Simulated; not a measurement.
**SiH2Cl (doublet): one geometry, many settings at distance Cl1–H2 along a hydrogen transfer = 1.189 Å**

What do other methods and options give for SiH2Cl (doublet) at this geometry, and how long do they take?

Computed with an electronic-structure code, Gaussian basis. Level: the settings change from run to run.

8 further runs of the same task are left out: 8 that didn't finish.

## (1) The system

The geometry derives from fragments relaxed apart (PBE0/def2-TZVP) and kept rigid, so it is no stationary point. A hydrogen atom is moved between rigid fragments.

4 atoms, charge 0, spin multiplicity 2.

Atoms are counted from 1 here; the program's logs count them from 0.

Bond lengths: Cl1–H2 1.189 Å, Si3–H4 1.532 Å.

## (2) MP2 on ROHF/STO-3G

Contents of in.yaml:

```yaml
crystal:
  periodic: [false, false, false]
  atoms:
    - {symbol: Cl, position_ang: [-1.565272, 0.022748, 0.000000]}
    - {symbol: H, position_ang: [-0.376272, 0.022748, 0.000000]}
    - {symbol: Si, position_ang: [1.906728, 0.022748, 0.000000]}
    - {symbol: H, position_ang: [2.303162, -1.456765, 0.000000]}
basis:
  gaussian: {orbitals: STO-3G}
magnetization: {spin_polarized: false, initial_magnetization: 1}
correlation: {method: mp2, electrons: outside_noble_gas}
scf: {lower_state_search: off}
```

Command:

```console
> dft run in.yaml --threads 1 --pin off --events-out ev --progress --plain --max-ram 2393MiB
```

What it wrote:

```text
Functional definition: HF
  name "HF"
  cite "Fock, Z. Phys. 61, 126 (1930) doi:10.1007/BF01340294"
  parent pbe
  exchange = exact_x
  correlation = 0
these checks for a lower state are left out or cut short: stability, starts, cluster_reference, orbital_swaps, neighbouring_geometries, increment
208 factors; integrals over basis functions are off by at most 2.0e-5 eV
mean field evaluation 1: about -20167.7712 eV, gradient 1.1e1 eV
mean field evaluation 2: about -20167.7875 eV, gradient 1.1e1 eV
mean field evaluation 4: about -20168.6261 eV, gradient 1.6e-1 eV
mean field evaluation 8: about -20168.6264 eV, gradient 4.0e-5 eV
mean field -20168.62638664 eV, -741.1833489229 hartree, gradient 1.3e-6 eV, S^2 0.750000; 0 other end points of the search recorded, 0 dependent functions left out
10 core orbitals not correlated: weight in the atoms' cores, before any rotation towards them, 1.000 or more for the frozen orbitals, at most 0.000 for the correlated occupied ones
reference -20168.62638664 eV, -741.1833489229 hartree; 7, 6 occupied and 3, 4 virtual orbitals, 208 factors
second order -0.87990093 eV of doubles, -0.01061697 eV of singles
Total energy: -20169.51690453 eV, -741.2160748519 hartree
Checks for a lower state left out: stability, starts, cluster_reference, orbital_swaps, neighbouring_geometries, increment
```

Run time: 0.09 s. Hardware: 1 thread of Intel Xeon Platinum 8375C at 2.90GHz, shared host.

## (3) NEVPT2(7,7)/6-31G

Edit in.yaml of step 2 so:

```diff
@@ -8,5 +8,5 @@
 basis:
-  gaussian: {orbitals: STO-3G}
+  gaussian: {orbitals: 6-31G}
 magnetization: {spin_polarized: false, initial_magnetization: 1}
-correlation: {method: mp2, electrons: outside_noble_gas}
-scf: {lower_state_search: off}
+correlation: {method: sc_nevpt2, electrons: all, active_space: {window: {electrons: 7, orbitals: 7}}}
+accuracy: high
```

The command is unchanged.

What it wrote:

```text
Functional definition: HF
  name "HF"
  cite "Fock, Z. Phys. 61, 126 (1930) doi:10.1007/BF01340294"
  parent pbe
  exchange = exact_x
  correlation = 0
606 factors; integrals over basis functions are off by at most 4.2e-9 eV
mean field evaluation 1: about -20391.7181 eV, gradient 1.2e1 eV
mean field evaluation 2: about -20391.7418 eV, gradient 1.2e1 eV
mean field evaluation 4: about -20392.5458 eV, gradient 7.9e-1 eV
mean field evaluation 8: about -20392.5522 eV, gradient 1.1e-3 eV
mean field evaluation 16: about -20392.1355 eV, gradient 4.6e0 eV
mean field evaluation 32: about -20392.5069 eV, gradient 4.1e-1 eV
mean field -20392.55217850 eV, -749.4124699915 hartree, gradient 1.4e-8 eV, S^2 0.750000; 6 other end points of the search recorded, 0 dependent functions left out
reference -20392.55217850 eV, -749.4124699915 hartree; 17, 16 occupied and 13, 14 virtual orbitals, 606 factors
state -20393.84315411 eV, -749.4599124701 hartree
state -20393.84315411 eV, -749.4599124701 hartree; corrected -20395.26063352 eV, -749.5120038776 hartree
Total energy: -20395.26063352 eV, -749.5120038776 hartree
```

Run time: 5.5 s. Hardware: 1 thread of Intel Xeon Platinum 8375C at 2.90GHz, shared host.

From the report: 600 determinants; active occupations 1.98, 1.97, 1.95, 1.00, 0.04, 0.03, 0.02.

## (4) BCCD/6-31G*

Edit in.yaml of step 3 so:

```diff
@@ -8,5 +8,7 @@
 basis:
-  gaussian: {orbitals: 6-31G}
+  gaussian: {orbitals: "6-31G*"}
 magnetization: {spin_polarized: false, initial_magnetization: 1}
-correlation: {method: sc_nevpt2, electrons: all, active_space: {window: {electrons: 7, orbitals: 7}}}
-accuracy: high
+hamiltonian: {xc: {name: PBE0}}
+correlation: {method: bccd, electrons: outside_noble_gas, diis_vectors: 4}
+scf: {lower_state_search: off}
+output: {forces: true}
```

Launched as before.

What it wrote, cut to the lines that bear on the results:

```text
Functional definition: PBE0
  name "PBE0"
  cite "Adamo & Barone, J. Chem. Phys. 110, 6158 (1999) doi:10.1063/1.478522"
  cite "Perdew, Burke & Ernzerhof, Phys. Rev. Lett. 77, 3865 (1996) doi:10.1103/PhysRevLett.77.3865"
  parent pbe
[...]
393 factors; integrals over basis functions are off by at most 9.8e-4 eV
[...]
mean field -20421.00128115 eV, -750.4579552304 hartree, gradient 5.2e-6 eV, S^2 0.750000; 0 other end points of the search recorded, 0 dependent functions left out
10 core orbitals not correlated: weight in the atoms' cores, before any rotation towards them, 1.000 or more for the frozen orbitals, at most 0.000 for the correlated occupied ones
reference -20393.43105867 eV, -749.4447682422 hartree; 7, 6 occupied and 25, 26 virtual orbitals, 393 factors
second order -5.27166375 eV of doubles, -0.15019156 eV of singles
cycle   1  -6.08347214 eV  change   -6.6e-1 eV  update   6.3e-2
[...]
cycle  21  -6.33918066 eV  change   -5.3e-8 eV  update   5.4e-8
[...]
Total energy: -20399.77023933 eV, -749.6777288346 hartree
Atom 0 at    -1.565272     0.022748     0.000000 Å, force    -4.886000    -0.022040     0.000000 eV/Å
Atom 1 at    -0.376272     0.022748     0.000000 Å, force     4.144171     0.055902    -0.000000 eV/Å
Atom 2 at     1.906728     0.022748     0.000000 Å, force     0.697643     0.002142    -0.000000 eV/Å
Atom 3 at     2.303162    -1.456765     0.000000 Å, force     0.044186    -0.036003     0.000000 eV/Å
Dipole moment:     0.436363    -0.067807     0.000000 e Å
Checks for a lower state left out: starts, cluster_reference, orbital_swaps, neighbouring_geometries, increment
```

Wall time 5.5 s (1 thread of Intel Xeon Platinum 8375C at 2.90GHz, shared host).

From the report: correlation -6.3392 eV; largest double amplitude 0.08.

## (5) CCSD(T) on UHF/cc-pVDZ

Contents of in.yaml:

```yaml
crystal:
  periodic: [false, false, false]
  atoms:
    - {symbol: Cl, position_ang: [-1.565272, 0.022748, 0.000000]}
    - {symbol: H, position_ang: [-0.376272, 0.022748, 0.000000]}
    - {symbol: Si, position_ang: [1.906728, 0.022748, 0.000000]}
    - {symbol: H, position_ang: [2.303162, -1.456765, 0.000000]}
basis:
  gaussian: {orbitals: cc-pVDZ}
magnetization: {spin_polarized: true, initial_magnetization: 1}
correlation: {method: ccsd_t, electrons: all}
output: {forces: true}
```

Launched as before.

What it wrote, cut to the lines that bear on the results:

```text
Functional definition: HF
  name "HF"
  cite "Fock, Z. Phys. 61, 126 (1930) doi:10.1007/BF01340294"
  parent pbe
[...]
470 factors; integrals over basis functions are off by at most 1.3e-3 eV
[...]
mean field -20395.02805581 eV, -749.5034568045 hartree, gradient 2.5e-6 eV, S^2 0.768803; 12 other end points of the search recorded, 0 dependent functions left out
determinant -20395.02805581 eV, -749.5034568045 hartree, with singles and doubles -20402.25340647 eV, -749.7689835436 hartree
determinant -20394.95842663 eV, -749.5008979793 hartree, with singles and doubles -20402.18364368 eV, -749.7664198084 hartree
determinant -20392.74193311 eV, -749.4194433449 hartree, with singles and doubles -20399.88921534 eV, -749.6821011222 hartree
determinant -20392.72871219 eV, -749.4189574849 hartree, with singles and doubles -20399.86815854 eV, -749.6813272990 hartree
[...]
determinant -20394.95842663 eV, -749.5008979793 hartree, with singles and doubles -20402.18756963 eV, -749.7665640843 hartree
reference -20395.02805581 eV, -749.5034568045 hartree; 17, 16 occupied and 29, 30 virtual orbitals, 470 factors
second order -6.19011083 eV of doubles, -0.00000000 eV of singles
cycle   1  -7.22516662 eV  change    6.1e-6 eV  update   2.0e-6
[...]
cycle   7  -7.22516226 eV  change   -2.1e-8 eV  update   3.8e-8
perturbative correction -0.13121448 eV, -0.0048220433 hartree
[...]
Total energy: -20402.38443256 eV, -749.7737986636 hartree
Atom 0 at    -1.565272     0.022748     0.000000 Å, force    -5.136797    -0.019244    -0.000000 eV/Å
Atom 1 at    -0.376272     0.022748     0.000000 Å, force     4.492090     0.042826     0.000000 eV/Å
Atom 2 at     1.906728     0.022748     0.000000 Å, force     0.609305     0.030449    -0.000000 eV/Å
Atom 3 at     2.303162    -1.456765     0.000000 Å, force     0.035402    -0.054031     0.000000 eV/Å
Dipole moment:     0.378639    -0.027981     0.000000 e Å
```

Run time: 44 s. Hardware: 1 thread of Intel Xeon Platinum 8375C at 2.90GHz, shared host; peak memory 0.28 GiB.

From the report: ⟨S²⟩ of the determinant 0.769 (pure doublet: 0.75); correlation -7.3564 eV; T1 0.007; largest double amplitude 0.08.

## (6) All runs side by side

```csv
level,correlated,functions,energy (eV),time
MP2 on ROHF/STO-3G,outside noble gas,20,-20169.5169,0.09 s
"NEVPT2(7,7)/6-31G",all,30,-20395.2606,5.5 s
BCCD/6-31G* (on PBE0 orbitals),outside noble gas,42,-20399.7702,5.5 s
CCSD(T) on UHF/cc-pVDZ,all,46,-20402.3844,44 s
```

## (7) Results

```
quantity                         value
    runs                             4
quickest    MP2 on ROHF/STO-3G, 0.09 s
 slowest  CCSD(T) on UHF/cc-pVDZ, 44 s
```

What this shows: Total energies in different bases, with other cores or another treatment of relativity can't be set against each other. CCSD(T) on UHF/cc-pVDZ took 489 times as long as MP2 on ROHF/STO-3G; the jobs differ in more than the method.
